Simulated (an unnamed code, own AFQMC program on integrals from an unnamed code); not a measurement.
# CH₃O+ (triplet): quantum Monte Carlo beside coupled cluster, cc-pVQZ

Aim: compute CH₃O+ (triplet) with auxiliary-field quantum Monte Carlo on the same integrals as coupled cluster, and set the energies side by side.


The runs, in order: PBE (unrestricted); r2SCAN (unrestricted); PBE0 (unrestricted); B3LYP (unrestricted); CCSD(T) on UHF; wB97M-V (unrestricted); CCSD(T) on UHF; B2PLYP (unrestricted); CCSD(T) on UHF; Phaseless AFQMC, CISD trial on UHF; Phaseless AFQMC, single-determinant trial on UHF; Free-projection AFQMC, CISD trial on UHF.

### 1 The geometry

The geometry is a PBE0/def2-TZVP stationary point (not a proven minimum) of the parent state, kept for this charge and spin.

5 atoms, charge 1, spin multiplicity 3.

Atoms are counted from 1 here; the program's logs count them from 0.

Bond lengths: O1–C2 1.356 Å, C2–H3 1.104 Å, C2–H4 1.098 Å, C2–H5 1.104 Å. Angles: O1–C2–H3 108.9°, O1–C2–H4 114.9°, O1–C2–H5 108.9°, H3–C2–H4 110.0°, H3–C2–H5 103.7°, H4–C2–H5 110.0°.

Coordinates:

```xyz
5
charge 1, multiplicity 3
O     0.00000    0.00111    0.69506
C     0.00000    0.00944   -0.66078
H     0.86864   -0.56942   -1.02145
H     0.00000    1.00884   -1.11620
H    -0.86864   -0.56942   -1.02145
```

### 2 PBE (unrestricted)

in.yaml reads:

```yaml
crystal:
  periodic: [false, false, false]
  atoms:
    - {symbol: O, position_ang: [0.000000, 0.001105, 0.695061]}
    - {symbol: C, position_ang: [0.000000, 0.009438, -0.660775]}
    - {symbol: H, position_ang: [0.868643, -0.569422, -1.021453]}
    - {symbol: H, position_ang: [0.000000, 1.008845, -1.116196]}
    - {symbol: H, position_ang: [-0.868643, -0.569422, -1.021453]}
basis:
  gaussian: {orbitals: cc-pVQZ}
total_charge: 1
magnetization: {spin_polarized: true, initial_magnetization: 2}
hamiltonian: {xc: {name: PBE}}
output: {orbitals: {seedname: orbitals}}
```

The run is started by

```
$ dft run in.yaml --threads 1 --pin off --events-out ev --progress --plain --max-ram 8192MiB --backend cpu
```

The log of the run:

```text
Functional definition: PBE
  name "PBE"
  cite "Perdew, Burke & Ernzerhof, Phys. Rev. Lett. 77, 3865 (1996) doi:10.1103/PhysRevLett.77.3865"
  parent pbe
  parameter kappa = 0.804
  parameter beta = 0.06672455060314922
  exchange = pbe_x(kappa = kappa, mu = beta*pi^2/3)
  correlation = pbe_c(beta = beta)
553 factors; their error is unknown
mean field evaluation 1: about -3110.2120 eV, gradient 4.4e1 eV
mean field evaluation 2: about -3104.0408 eV, gradient 5.6e1 eV
mean field evaluation 4: about -3117.8861 eV, gradient 3.6e0 eV
mean field evaluation 8: about -3117.9261 eV, gradient 2.0e-1 eV
mean field evaluation 16: about -3117.9262 eV, gradient 4.3e-5 eV
mean field -3117.92618961 eV, -114.5816740619 hartree, gradient 4.3e-5 eV, S^2 2.005605; 0 other end points of the search recorded, 0 dependent functions left out
reference -3117.92621407 eV, -114.5816749608 hartree; 9, 7 occupied and 191, 193 virtual orbitals, 553 factors
Total energy: -3117.92621407 eV, -114.5816749608 hartree
```

It took 2.4 s on 1 thread of AMD EPYC 7R13 (Zen 3), shared host; peak memory 3.2 GiB.

From the report: ⟨S²⟩ of the determinant 2.006 (pure triplet: 2.00).

### 3 r2SCAN (unrestricted)

Edit in.yaml of step 2 so:

```diff
@@ -12,3 +12,2 @@
 magnetization: {spin_polarized: true, initial_magnetization: 2}
-hamiltonian: {xc: {name: PBE}}
-output: {orbitals: {seedname: orbitals}}
+hamiltonian: {xc: {name: r2SCAN}}
```

Same command.

The log of the run:

```text
Functional definition: r2SCAN
  name "r2SCAN"
  cite "Furness, Kaplan, Ning, Perdew & Sun, J. Phys. Chem. Lett. 11, 8208 (2020) doi:10.1021/acs.jpclett.0c02405"
  cite "Furness, Kaplan, Ning, Perdew & Sun, J. Phys. Chem. Lett. 11, 9248 (2020) doi:10.1021/acs.jpclett.0c03077"
  parent r2scan
  parameter k0 = 0.174
  parameter k1 = 0.065
  parameter a1 = 4.9479
  exchange = r2scan_x(k0 = k0, k1 = k1, a1 = a1)
  correlation = r2scan_c
553 factors; their error is unknown
mean field evaluation 1: about -3113.3767 eV, gradient 4.0e1 eV
mean field evaluation 2: about -3110.4010 eV, gradient 4.7e1 eV
mean field evaluation 4: about -3119.8430 eV, gradient 4.4e0 eV
mean field evaluation 8: about -3119.9095 eV, gradient 2.3e-1 eV
mean field evaluation 16: about -3119.9096 eV, gradient 4.0e-5 eV
mean field -3119.90956975 eV, -114.6545619375 hartree, gradient 4.0e-5 eV, S^2 2.012531; 0 other end points of the search recorded, 0 dependent functions left out
reference -3119.90957780 eV, -114.6545622336 hartree; 9, 7 occupied and 191, 193 virtual orbitals, 553 factors
Total energy: -3119.90957780 eV, -114.6545622336 hartree
```

It took 3.9 s on 1 thread of AMD EPYC 7R13 (Zen 3), shared host; peak memory 3.2 GiB.

From the report: ⟨S²⟩ of the determinant 2.013 (pure triplet: 2.00).

### 4 PBE0 (unrestricted)

Edit in.yaml of step 3 so:

```diff
@@ -12,2 +12,3 @@
 magnetization: {spin_polarized: true, initial_magnetization: 2}
-hamiltonian: {xc: {name: r2SCAN}}
+hamiltonian: {xc: {name: PBE0}}
+output: {orbitals: {seedname: orbitals}}
```

Same command.

The log of the run:

```text
Functional definition: PBE0
  name "PBE0"
  cite "Adamo & Barone, J. Chem. Phys. 110, 6158 (1999) doi:10.1063/1.478522"
  cite "Perdew, Burke & Ernzerhof, Phys. Rev. Lett. 77, 3865 (1996) doi:10.1103/PhysRevLett.77.3865"
  parent pbe
  parameter a = 0.25
  parameter kappa = 0.804
  parameter beta = 0.06672455060314922
  exchange = (1 - a)*pbe_x(kappa = kappa, mu = beta*pi^2/3) + a*exact_x
  correlation = pbe_c(beta = beta)
564 factors; their error is unknown
mean field evaluation 1: about -3112.1738 eV, gradient 3.7e1 eV
mean field evaluation 2: about -3110.7585 eV, gradient 4.2e1 eV
mean field evaluation 4: about -3117.8584 eV, gradient 4.4e0 eV
mean field evaluation 8: about -3117.9363 eV, gradient 2.1e-2 eV
mean field evaluation 16: about -3117.9294 eV, gradient 1.9e-5 eV
mean field -3117.92944015 eV, -114.5817935172 hartree, gradient 1.9e-5 eV, S^2 2.010773; 0 other end points of the search recorded, 0 dependent functions left out
reference -3117.92945783 eV, -114.5817941669 hartree; 9, 7 occupied and 191, 193 virtual orbitals, 564 factors
Total energy: -3117.92945783 eV, -114.5817941669 hartree
```

Run time: 2.9 s. Hardware: 1 thread of AMD EPYC 7R13 (Zen 3), shared host; peak memory 3.2 GiB.

From the report: ⟨S²⟩ of the determinant 2.011 (pure triplet: 2.00).

### 5 B3LYP (unrestricted)

Edit in.yaml of step 4 so:

```diff
@@ -12,3 +12,2 @@
 magnetization: {spin_polarized: true, initial_magnetization: 2}
-hamiltonian: {xc: {name: PBE0}}
-output: {orbitals: {seedname: orbitals}}
+hamiltonian: {xc: {name: B3LYP}}
```

The command is unchanged.

The log of the run, cut to the lines that bear on the results:

```text
Functional definition: B3LYP
  name "B3LYP"
  cite "Stephens, Devlin, Chabalowski & Frisch, J. Phys. Chem. 98, 11623 (1994) doi:10.1021/j100096a001"
  cite "Becke, Phys. Rev. A 38, 3098 (1988) doi:10.1103/PhysRevA.38.3098"
  cite "Lee, Yang & Parr, Phys. Rev. B 37, 785 (1988) doi:10.1103/PhysRevB.37.785"
  cite "Vosko, Wilk & Nusair, Can. J. Phys. 58, 1200 (1980) doi:10.1139/p80-159"
[...]
553 factors; their error is unknown
[...]
mean field -3121.53602052 eV, -114.7143329008 hartree, gradient 1.5e-5 eV, S^2 2.009629; 0 other end points of the search recorded, 0 dependent functions left out
reference -3121.53617633 eV, -114.7143386270 hartree; 9, 7 occupied and 191, 193 virtual orbitals, 553 factors
Total energy: -3121.53617633 eV, -114.7143386270 hartree
```

Wall time 3.3 s (1 thread of AMD EPYC 7R13 (Zen 3), shared host); peak memory 3.2 GiB.

From the report: ⟨S²⟩ of the determinant 2.010 (pure triplet: 2.00).

### 6 CCSD(T) on UHF

Edit in.yaml of step 5 so:

```diff
@@ -12,2 +12,2 @@
 magnetization: {spin_polarized: true, initial_magnetization: 2}
-hamiltonian: {xc: {name: B3LYP}}
+correlation: {method: ccsd_t, electrons: outside_noble_gas, hamiltonian_folder: ham}
```

The run is started by

```
$ dft run in.yaml --threads 1 --pin off --events-out ev --progress --plain --max-ram 24576MiB --backend cuda --devices 0, --max-vram 18GiB
```

The log of the run, cut to the lines that bear on the results:

```text
Functional definition: HF
  name "HF"
  cite "Fock, Z. Phys. 61, 126 (1930) doi:10.1007/BF01340294"
  parent pbe
[...]
1174 factors; integrals over basis functions are off by at most 1.2e-3 eV
[...]
mean field -3105.28046376 eV, -114.1169522084 hartree, gradient 1.6e-6 eV, S^2 2.028154; 2 other end points of the search recorded, 0 dependent functions left out
2 core orbitals not correlated: weight in the atoms' cores, before any rotation towards them, 1.000 or more for the frozen orbitals, at most 0.000 for the correlated occupied ones
reference -3105.28046376 eV, -114.1169522084 hartree; 7, 5 occupied and 191, 193 virtual orbitals, 1174 factors
second order -9.44230350 eV of doubles, -0.00000000 eV of singles
cycle   1  -9.88250900 eV  change   -4.4e-1 eV  update   8.8e-2
[...]
cycle  12  -10.36813034 eV  change    8.1e-6 eV  update   7.6e-6
perturbative correction -0.38812084 eV, -0.0142631777 hartree
Total energy: -3116.03671494 eV, -114.5122371484 hartree
```

Run time: 13 s. Hardware: 1 × NVIDIA H100 80GB HBM3 with 1 thread of AMD EPYC 7R13 (Zen 3), shared host; peak host memory 3.2 GiB.

From the report: ⟨S²⟩ of the determinant 2.028 (pure triplet: 2.00); correlation -10.7563 eV; T1 0.041; largest double amplitude 0.04.

This run also writes the integrals to the folder ham.

### 7 wB97M-V (unrestricted)

Edit in.yaml of step 6 so:

```diff
@@ -12,2 +12,3 @@
 magnetization: {spin_polarized: true, initial_magnetization: 2}
-correlation: {method: ccsd_t, electrons: outside_noble_gas, hamiltonian_folder: ham}
+hamiltonian: {xc: {name: wB97M-V}}
+output: {orbitals: {seedname: orbitals}}
```

The run is started by

```
$ dft run in.yaml --threads 1 --pin off --events-out ev --progress --plain --max-ram 8192MiB --backend cpu
```

The log of the run, cut to the lines that bear on the results:

```text
Functional definition: wB97M-V
  name "wB97M-V"
  cite "Mardirossian & Head-Gordon, J. Chem. Phys. 144, 214110 (2016) doi:10.1063/1.4952647"
  cite "Becke, J. Chem. Phys. 107, 8554 (1997) doi:10.1063/1.475007"
  cite "Vydrov & Van Voorhis, J. Chem. Phys. 133, 244103 (2010) doi:10.1063/1.3521275"
  # Of w^i u^j: cxij and so on, Table III.
[...]
  gx(w, u) = 1 - cx + cx01*u + cx10*w
  gss(w, u) = css00 + css04*u^4 + css10*w + css20*w^2 + css43*w^4*u^3
  gos(w, u) = cos00 + cos10*w + (cos20 + cos21*u)*w^2 + (cos60 + cos61*u)*w^6
[...]
      + integral(e_c_pw_mod_opposite_spin*gos(b97_w_opposite, b97_u_opposite)) + vv10(b, c)
553 factors; their error is unknown
153 factors; integrals over basis functions are off by at most 9.5e-6 eV
[...]
mean field -3120.00398983 eV, -114.6580318116 hartree, gradient 2.7e-5 eV, S^2 2.009226; 0 other end points of the search recorded, 0 dependent functions left out
reference -3120.00401914 eV, -114.6580328887 hartree; 9, 7 occupied and 191, 193 virtual orbitals, 553 factors
Total energy: -3120.00401914 eV, -114.6580328887 hartree
```

Run time: 7 s. Hardware: 1 thread of AMD EPYC 7R13 (Zen 3), shared host; peak memory 3.2 GiB.

From the report: ⟨S²⟩ of the determinant 2.009 (pure triplet: 2.00).

### 8 CCSD(T) on UHF

Edit in.yaml of step 7 so:

```diff
@@ -9,6 +9,5 @@
 basis:
-  gaussian: {orbitals: cc-pVQZ}
+  gaussian: {orbitals: def2-TZVPP}
 total_charge: 1
 magnetization: {spin_polarized: true, initial_magnetization: 2}
-hamiltonian: {xc: {name: wB97M-V}}
-output: {orbitals: {seedname: orbitals}}
+correlation: {method: ccsd_t, electrons: outside_noble_gas}
```

The run is started by

```
$ dft run in.yaml --threads 1 --pin off --events-out ev --progress --plain --max-ram 24576MiB --backend cuda --devices 0, --max-vram 18GiB
```

The log of the run, cut to the lines that bear on the results:

```text
Functional definition: HF
  name "HF"
  cite "Fock, Z. Phys. 61, 126 (1930) doi:10.1007/BF01340294"
  parent pbe
[...]
620 factors; integrals over basis functions are off by at most 9.9e-4 eV
[...]
mean field -3105.18344343 eV, -114.1133867770 hartree, gradient 1.7e-6 eV, S^2 2.027972; 2 other end points of the search recorded, 0 dependent functions left out
2 core orbitals not correlated: weight in the atoms' cores, before any rotation towards them, 1.000 or more for the frozen orbitals, at most 0.000 for the correlated occupied ones
reference -3105.18344343 eV, -114.1133867770 hartree; 7, 5 occupied and 95, 97 virtual orbitals, 620 factors
second order -8.73035486 eV of doubles, -0.00000000 eV of singles
cycle   1  -9.27894002 eV  change   -5.5e-1 eV  update   8.6e-2
[...]
cycle  11  -9.75195849 eV  change   -5.3e-6 eV  update   1.5e-5
perturbative correction -0.34486243 eV, -0.0126734606 hartree
Total energy: -3115.28026435 eV, -114.4844381019 hartree
```

Wall time 9.5 s (1 × NVIDIA H100 80GB HBM3 with 1 thread of AMD EPYC 7R13 (Zen 3), shared host); peak host memory 3.2 GiB.

From the report: ⟨S²⟩ of the determinant 2.028 (pure triplet: 2.00); correlation -10.0968 eV; T1 0.040; largest double amplitude 0.04.

[end of part 1 of 2]
